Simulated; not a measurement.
# HO+ (singlet): wave-function methods side by side at distance O1–H2 = 1.133 Å, aug-cc-pVDZ, part 2 of 2

Gaussian basis; aug-cc-pVDZ, core rule «outside noble gas», up to 1 orbitals frozen.

### 13 Full CI

in.yaml

```yaml
crystal:
  periodic: [false, false, false]
  atoms:
    - {symbol: O, position_ang: [0.000000, 0.000000, 0.000000]}
    - {symbol: H, position_ang: [0.000000, 0.000000, 1.133000]}
basis:
  gaussian: {orbitals: aug-cc-pVDZ}
total_charge: 1
correlation: {method: fci, electrons: outside_noble_gas}
```

Started as:

```console
$ dft run in.yaml --threads 1 --pin off --events-out ev --progress --plain --max-ram 2393MiB
```

The log of the run, cut to the lines that bear on the results:

```text
Functional definition: HF
  name "HF"
  cite "Fock, Z. Phys. 61, 126 (1930) doi:10.1007/BF01340294"
  parent pbe
[...]
487 factors; integrals over basis functions are off by at most 1.3e-7 eV
[...]
mean field -2036.48727468 eV, -74.8395269638 hartree, gradient 1.1e-6 eV, S^2 0.000000; 2 other end points of the search recorded, 0 dependent functions left out; unrestricted orbitals would lower it
[...]
unrestricted determinant -2039.08309867 eV, -74.9349217361 hartree, S^2 1.0075
1 core orbitals not correlated: weight in the atoms' cores, before any rotation towards them, 1.000 or more for the frozen orbitals, at most 0.000 for the correlated occupied ones
reference -2036.48727468 eV, -74.8395269638 hartree; 3, 3 occupied and 28, 28 virtual orbitals, 487 factors
state -2041.58400349 eV, -75.0268282929 hartree
Total energy: -2041.58400349 eV, -75.0268282929 hartree
```

Wall time 30 s (1 thread of Arm Neoverse V1, shared host); peak memory 0.56 GiB.

From the report: 5,037,396 determinants, symmetry A2.

### 14 Full CI in the symmetry of the determinant

Changes to in.yaml since step 13:

```diff
@@ -6,3 +6,3 @@
 basis:
-  gaussian: {orbitals: aug-cc-pVDZ}
+  gaussian: {orbitals: aug-cc-pVDZ, occupation: {up: {"A1": 3, "B1": 1}, down: {"A1": 3, "B1": 1}}}
 total_charge: 1
```

The command is unchanged.

The log of the run, cut to the lines that bear on the results:

```text
Functional definition: HF
  name "HF"
  cite "Fock, Z. Phys. 61, 126 (1930) doi:10.1007/BF01340294"
  parent pbe
[...]
487 factors; integrals over basis functions are off by at most 1.3e-7 eV
[...]
mean field -2036.48727468 eV, -74.8395269638 hartree, gradient 9.4e-7 eV, S^2 0.000000; 0 other end points of the search recorded, 0 dependent functions left out; unrestricted orbitals would lower it
[...]
unrestricted determinant -2039.08309867 eV, -74.9349217361 hartree, S^2 1.0075
1 core orbitals not correlated: weight in the atoms' cores, before any rotation towards them, 1.000 or more for the frozen orbitals, at most 0.000 for the correlated occupied ones
reference -2036.48727468 eV, -74.8395269638 hartree; 3, 3 occupied and 28, 28 virtual orbitals, 487 factors
state -2041.58400282 eV, -75.0268282683 hartree
Total energy: -2041.58400282 eV, -75.0268282683 hartree
```

It took 13 s on 1 thread of Arm Neoverse V1, shared host; peak memory 0.43 GiB.

From the report: 5,065,957 determinants, symmetry A1.

### 15 Natural occupations

Natural occupations of the FCI state about the gap (report; correlated orbitals 1 to 10): 1.978, 1.959, 0.993, 0.993, 0.031, 0.008, 0.007, 0.007, 0.007, 0.004. The count of effectively unpaired electrons, Σ n²(2 − n)², is 2.01; a single determinant of this spin has 0.

### 16 Misses and costs

The yardstick is full CI for this spin, exact in this basis with these frozen cores. Rows without a time come out of other runs: HF, MP2 and CCSD of CCSD(T), CCSDT of CCSDT(Q), CASSCF and MRCISD of the multireference runs.

Differences are taken before rounding.

```
          method  energy from the lowest RHF (kcal/mol)  from FCI (kcal/mol)    time
             RHF                                   0.00              +117.53        
            RMP2                                 -83.26               +34.28        
            CISD                                -100.11               +17.42  0.72 s
           RCCSD                                -105.91               +11.62        
        RCCSD(T)                                -111.99                +5.54   0.3 s
         BCCD(T)                                -111.98                +5.55  0.39 s
          RCCSDT                                -117.23                +0.30        
       RCCSDT(Q)                                -117.64                -0.11   1.5 s
     CASSCF pair                                 -26.65               +90.88        
     NEVPT2 pair                                -105.76               +11.77  0.39 s
     MRCISD pair                                -114.22                +3.31        
   MRCISD+Q pair                                -117.83                -0.30  0.93 s
  CASSCF valence                                 -42.29               +75.25        
  NEVPT2 valence                                -105.08               +12.45  0.24 s
  MRCISD valence                                -115.30                +2.23        
MRCISD+Q valence                                -117.59                -0.05   0.6 s
             FCI                                -117.53                    0    30 s
```

Among the levels timed on like hardware and quicker than the yardstick, those that no quicker one beats, quickest first: NEVPT2 valence (0.24 s, +12.45 kcal/mol); RCCSD(T) (0.3 s, +5.54 kcal/mol); MRCISD+Q valence (0.6 s, -0.05 kcal/mol). Runs this short are mostly start-up, so their order is noise.

Left out of the table: UHF, UMP2, UCCSD, UCCSD(T), UCCSDT, UCCSDT(Q) (another determinant or state than the rows shown).

The program flags RCCSDT(Q) as in doubt (see the logs), so those rows may rest on another solution; read them beside their warnings.

### 17 Outcome

What follows sums up all 2 parts.

```
                         quantity                                               value
         FCI below the RHF energy                                          -5.0967 eV
                    RMP2 from FCI                                     +34.28 kcal/mol
                   RCCSD from FCI                                     +11.62 kcal/mol
                RCCSD(T) from FCI                                      +5.54 kcal/mol
               RCCSDT(Q) from FCI                                      -0.11 kcal/mol
             NEVPT2 pair from FCI                                     +11.77 kcal/mol
           MRCISD+Q pair from FCI                                      -0.30 kcal/mol
          NEVPT2 valence from FCI                                     +12.45 kcal/mol
levels within 1 kcal/mol (43 meV)  RCCSDT, RCCSDT(Q), MRCISD+Q pair, MRCISD+Q valence
                    T1 diagnostic                                               0.009
   effectively unpaired electrons                                                2.01
```

**Reading.** RCCSD(T) lands +5.54 kcal/mol from the yardstick (4.7 % of the correlation energy). RCCSDT(Q), MRCISD+Q pair, MRCISD+Q valence fall below full CI, which methods that aren't variational can do. With 2.0 effectively unpaired electrons against 0 the state is strongly multireference. Of the multireference levels listed MRCISD+Q valence comes nearest in total energy (-0.05 kcal/mol), which doesn't show that its space is the better one. These misses are within one basis, not against nature.
